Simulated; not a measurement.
# Al₂H (doublet): correlated methods under varied settings at angle Al2–Al1–H3 = 143.7°

Aim: run Al₂H (doublet) at one geometry under a spread of methods and options, and see what each costs and gives.

Method: the settings change from run to run; program: unnamed code, Gaussian basis.

12 further runs of the same task are left out: 4 for a known fault of the program, 5 that didn't finish, 3 set aside as unsound or not needed.

## (1) The geometry

The geometry derives from a PBE0/def2-TZVP stationary point (not a proven minimum). One angle is set to the value named; bond lengths are kept.

3 atoms, charge 0, spin multiplicity 2.

Atoms are counted from 1 here; the program's logs count them from 0.

Bond lengths: Al1–Al2 2.677 Å, Al1–H3 1.619 Å. Angles: Al2–Al1–H3 143.7°.

## (2) CISD/cc-pVDZ

in.yaml reads:

```yaml
crystal:
  periodic: [false, false, false]
  atoms:
    - {symbol: Al, position_ang: [-0.446094, 0.000000, 0.335027]}
    - {symbol: Al, position_ang: [0.387788, 0.000000, -2.208718]}
    - {symbol: H, position_ang: [0.058306, 0.000000, 1.873691]}
basis:
  gaussian: {orbitals: cc-pVDZ, fitting: {mean_field: def2-universal-jkfit}}
magnetization: {spin_polarized: false, initial_magnetization: 1}
correlation: {active_space: {ras: {orbitals: [3, 1, 27], electrons: 7, max_holes: 2, max_particles: 2}, fixed_orbitals: true}}
accuracy: high
output: {forces: true}
```

Started as:

```console
$ dft run in.yaml --threads 1 --pin off --events-out ev --progress --plain --max-ram 2393MiB
```

The log of the run:

```text
Functional definition: HF
  name "HF"
  cite "Fock, Z. Phys. 61, 126 (1930) doi:10.1007/BF01340294"
  parent pbe
  exchange = exact_x
  correlation = 0
274 factors; integrals over basis functions are off by at most 4.1e-1 eV
mean field evaluation 1: about -13178.9333 eV, gradient 7.3e0 eV
mean field evaluation 2: about -13179.4417 eV, gradient 2.8e0 eV
mean field evaluation 4: about -13179.5166 eV, gradient 2.7e-1 eV
mean field evaluation 8: about -13179.5284 eV, gradient 1.4e-1 eV
mean field evaluation 16: about -13179.5978 eV, gradient 2.8e-8 eV
mean field evaluation 32: about -13179.5747 eV, gradient 4.3e-1 eV
mean field -13179.59779855 eV, -484.3412856444 hartree, gradient 2.5e-8 eV, S^2 0.750000; 8 other end points of the search recorded, 0 dependent functions left out
reference -13179.59779855 eV, -484.3412856444 hartree; 14, 13 occupied and 27, 28 virtual orbitals, 274 factors
state -13182.92817567 eV, -484.4636747462 hartree
the calculation of the forces begins
Total energy: -13182.92817567 eV, -484.4636747462 hartree
Atom 0 at    -0.446094     0.000000     0.335027 Å, force     0.039237     0.000000     0.180867 eV/Å
Atom 1 at     0.387788     0.000000    -2.208718 Å, force     0.024811    -0.000000    -0.213764 eV/Å
Atom 2 at     0.058306     0.000000     1.873691 Å, force    -0.064048    -0.000000     0.032898 eV/Å
Dipole moment:    -0.003184    -0.000000     0.013721 e Å
```

It took 1.4 s on 1 thread of Arm Neoverse V1, shared host.

From the report: 9,877 determinants.

## (3) CCSDT/cc-pVDZ

in.yaml reads:

```yaml
crystal:
  periodic: [false, false, false]
  atoms:
    - {symbol: Al, position_ang: [-0.446094, 0.000000, 0.335027]}
    - {symbol: Al, position_ang: [0.387788, 0.000000, -2.208718]}
    - {symbol: H, position_ang: [0.058306, 0.000000, 1.873691]}
basis:
  gaussian: {orbitals: cc-pVDZ}
magnetization: {spin_polarized: true, initial_magnetization: 1}
hamiltonian: {xc: {name: B3LYP}}
correlation: {method: ccsdt, electrons: outside_noble_gas}
```

Same command.

The log of the run, shortened:

```text
Functional definition: B3LYP
  name "B3LYP"
  cite "Stephens, Devlin, Chabalowski & Frisch, J. Phys. Chem. 98, 11623 (1994) doi:10.1021/j100096a001"
  cite "Becke, Phys. Rev. A 38, 3098 (1988) doi:10.1103/PhysRevA.38.3098"
  cite "Lee, Yang & Parr, Phys. Rev. B 37, 785 (1988) doi:10.1103/PhysRevB.37.785"
  cite "Vosko, Wilk & Nusair, Can. J. Phys. 58, 1200 (1980) doi:10.1139/p80-159"
[...]
749 factors; integrals over basis functions are off by at most 1.4e-7 eV
[...]
mean field -13208.80820901 eV, -485.4147484294 hartree, gradient 4.1e-8 eV, S^2 0.768072; 10 other end points of the search recorded, 0 dependent functions left out
10 core orbitals not correlated: weight in the atoms' cores, before any rotation towards them, 1.000 or more for the frozen orbitals, at most 0.000 for the correlated occupied ones
reference -13179.44566985 eV, -484.3356950177 hartree; 4, 3 occupied and 27, 28 virtual orbitals, 749 factors
second order -2.71646372 eV of doubles, -0.13985968 eV of singles
cycle   1  -3.39477451 eV  change   -5.4e-1 eV  update   8.8e-2
[...]
cycle  22  -3.83430067 eV  change    6.2e-7 eV  update   8.5e-7
Total energy: -13183.27997052 eV, -484.4766029685 hartree
```

It took 13 s on 1 thread of Arm Neoverse V1, shared host.

From the report: ⟨S²⟩ of the determinant 0.768 (pure doublet: 0.75); correlation -3.8343 eV; T1 0.016; largest double amplitude 0.09. The orbitals are Kohn-Sham ones, so correlation energy and T1 don't compare with those on Hartree-Fock orbitals.

## (4) CCSD on UHF/def2-SVP

Changes to in.yaml since step 3:

```diff
@@ -7,5 +7,4 @@
 basis:
-  gaussian: {orbitals: cc-pVDZ}
+  gaussian: {orbitals: def2-SVP}
 magnetization: {spin_polarized: true, initial_magnetization: 1}
-hamiltonian: {xc: {name: B3LYP}}
-correlation: {method: ccsdt, electrons: outside_noble_gas}
+correlation: {method: ccsd, electrons: valence}
```

The command is unchanged.

The log of the run, shortened:

```text
Functional definition: HF
  name "HF"
  cite "Fock, Z. Phys. 61, 126 (1930) doi:10.1007/BF01340294"
  parent pbe
[...]
369 factors; integrals over basis functions are off by at most 1.1e-3 eV
[...]
mean field -13175.37185514 eV, -484.1859850885 hartree, gradient 1.9e-6 eV, S^2 1.078635; 30 other end points of the search recorded, 0 dependent functions left out
determinant -13175.37185514 eV, -484.1859850885 hartree, with singles and doubles -13178.54609695 eV, -484.3026363236 hartree
determinant -13175.37013752 eV, -484.1859219672 hartree, with singles and doubles -13178.55866889 eV, -484.3030983337 hartree
determinant -13175.22104294 eV, -484.1804428424 hartree, with singles and doubles -13178.45484210 eV, -484.2992827698 hartree
determinant -13175.13902313 eV, -484.1774286701 hartree, with singles and doubles -13178.44835408 eV, -484.2990443392 hartree
[...]
determinant -13175.22104294 eV, -484.1804428424 hartree, with singles and doubles -13178.48177805 eV, -484.3002726476 hartree
determinant -13175.13902313 eV, -484.1774286701 hartree, with singles and doubles -13178.47977875 eV, -484.3001991745 hartree
determinant -13175.13643191 eV, -484.1773334444 hartree, with singles and doubles -13178.47993004 eV, -484.3002047344 hartree
determinant -13175.08232927 eV, -484.1753452091 hartree, with singles and doubles -13178.50964651 eV, -484.3012967946 hartree
10 core orbitals not correlated: weight in the atoms' cores, before any rotation towards them, 1.000 or more for the frozen orbitals, at most 0.000 for the correlated occupied ones
reference -13175.37013752 eV, -484.1859219672 hartree; 4, 3 occupied and 27, 28 virtual orbitals, 369 factors
second order -2.21952555 eV of doubles, -0.00000000 eV of singles
cycle   1  -3.19252473 eV  change    2.8e-6 eV  update   2.5e-6
Total energy: -13178.56266225 eV, -484.3032450873 hartree
```

Run time: 11 s. Hardware: 1 thread of Arm Neoverse V1, shared host.

From the report: ⟨S²⟩ of the determinant 1.024 (pure doublet: 0.75); correlation -3.1925 eV; T1 0.067; largest double amplitude 0.10.

## (5) CCSDT/6-31++G**

Changes to in.yaml since step 4:

```diff
@@ -7,4 +7,5 @@
 basis:
-  gaussian: {orbitals: def2-SVP}
+  gaussian: {orbitals: "6-31++G**"}
 magnetization: {spin_polarized: true, initial_magnetization: 1}
-correlation: {method: ccsd, electrons: valence}
+hamiltonian: {xc: {name: PBE}}
+correlation: {method: ccsdt, electrons: outside_noble_gas}
```

The command is unchanged.

The log of the run, shortened:

```text
Functional definition: PBE
  name "PBE"
  cite "Perdew, Burke & Ernzerhof, Phys. Rev. Lett. 77, 3865 (1996) doi:10.1103/PhysRevLett.77.3865"
  parent pbe
[...]
784 factors; integrals over basis functions are off by at most 1.5e-7 eV
[...]
mean field -13199.44762218 eV, -485.0707532081 hartree, gradient 2.2e-9 eV, S^2 0.764003; 9 other end points of the search recorded, 0 dependent functions left out
10 core orbitals not correlated: weight in the atoms' cores, before any rotation towards them, 1.000 or more for the frozen orbitals, at most 0.000 for the correlated occupied ones
reference -13178.45217395 eV, -484.2991847169 hartree; 4, 3 occupied and 38, 39 virtual orbitals, 784 factors
second order -2.66939571 eV of doubles, -0.19517925 eV of singles
cycle   1  -3.31632054 eV  change   -4.5e-1 eV  update   8.5e-2
[...]
cycle  22  -3.73174207 eV  change    2.1e-7 eV  update   6.9e-7
Total energy: -13182.18391602 eV, -484.4363237086 hartree
```

Wall time 29 s (1 thread of Arm Neoverse V1, shared host).

From the report: ⟨S²⟩ of the determinant 0.764 (pure doublet: 0.75); correlation -3.7317 eV; T1 0.023; largest double amplitude 0.08. The orbitals are Kohn-Sham ones, so correlation energy and T1 don't compare with those on Hartree-Fock orbitals.

## (6) CISD/cc-pVDZ

in.yaml reads:

```yaml
crystal:
  periodic: [false, false, false]
  atoms:
    - {symbol: Al, position_ang: [-0.446094, 0.000000, 0.335027]}
    - {symbol: Al, position_ang: [0.387788, 0.000000, -2.208718]}
    - {symbol: H, position_ang: [0.058306, 0.000000, 1.873691]}
basis:
  gaussian: {orbitals: cc-pVDZ}
magnetization: {spin_polarized: false, initial_magnetization: 1}
hamiltonian: {pseudopotentials: {relativity: none}}
correlation: {active_space: {ras: {orbitals: [13, 1, 27], electrons: 27, max_holes: 2, max_particles: 2}, fixed_orbitals: true}}
accuracy: high
```

The command is unchanged.

The log of the run:

```text
Functional definition: HF
  name "HF"
  cite "Fock, Z. Phys. 61, 126 (1930) doi:10.1007/BF01340294"
  parent pbe
  exchange = exact_x
  correlation = 0
815 factors; integrals over basis functions are off by at most 3.2e-9 eV
mean field evaluation 1: about -13178.9310 eV, gradient 7.3e0 eV
mean field evaluation 2: about -13178.9326 eV, gradient 7.3e0 eV
mean field evaluation 4: about -13179.5038 eV, gradient 9.5e-1 eV
mean field evaluation 8: about -13179.5216 eV, gradient 2.1e-2 eV
mean field evaluation 16: about -13179.5281 eV, gradient 1.4e-1 eV
mean field evaluation 32: about -13179.5975 eV, gradient 1.8e-8 eV
mean field evaluation 64: about -13179.5227 eV, gradient 2.2e-3 eV
mean field -13179.59746187 eV, -484.3412732718 hartree, gradient 1.4e-8 eV, S^2 0.750000; 8 other end points of the search recorded, 0 dependent functions left out
reference -13179.59746187 eV, -484.3412732718 hartree; 14, 13 occupied and 27, 28 virtual orbitals, 815 factors
state -13183.14958355 eV, -484.4718113357 hartree
Total energy: -13183.14958355 eV, -484.4718113357 hartree
```

Run time: 50 s. Hardware: 1 thread of Arm Neoverse V1, shared host.

From the report: 165,774 determinants.

## (7) The runs in one table

Where basis and cores are those of an earlier UCCSDT(Q)/cc-pVDZ run (-13183.3723 eV), and the state is the same kind, the miss against it is given.

```csv
level,correlated,functions,energy (eV),from UCCSDT(Q) (meV),time
CISD/cc-pVDZ,outside noble gas,41,-13182.9282,444.1,1.4 s
CCSDT/cc-pVDZ (on B3LYP orbitals),outside noble gas,41,-13183.2800,92.3,13 s
CCSD on UHF/def2-SVP,valence,41,-13178.5627,,11 s
CCSDT/6-31++G** (on PBE orbitals),outside noble gas,52,-13182.1839,,29 s
CISD/cc-pVDZ,all,41,-13183.1496,,50 s
```

## (8) Outcome

| quantity | value |
| --- | --- |
| runs | 5 |
| quickest | CISD/cc-pVDZ, 1.4 s |
| slowest | CISD/cc-pVDZ, 50 s |

Total energies in different bases, with other cores or another treatment of relativity can't be set against each other. Among the correlated runs with a miss given, it spans +92 to +444 meV. Cores frozen from Kohn-Sham orbitals shift the total energy.
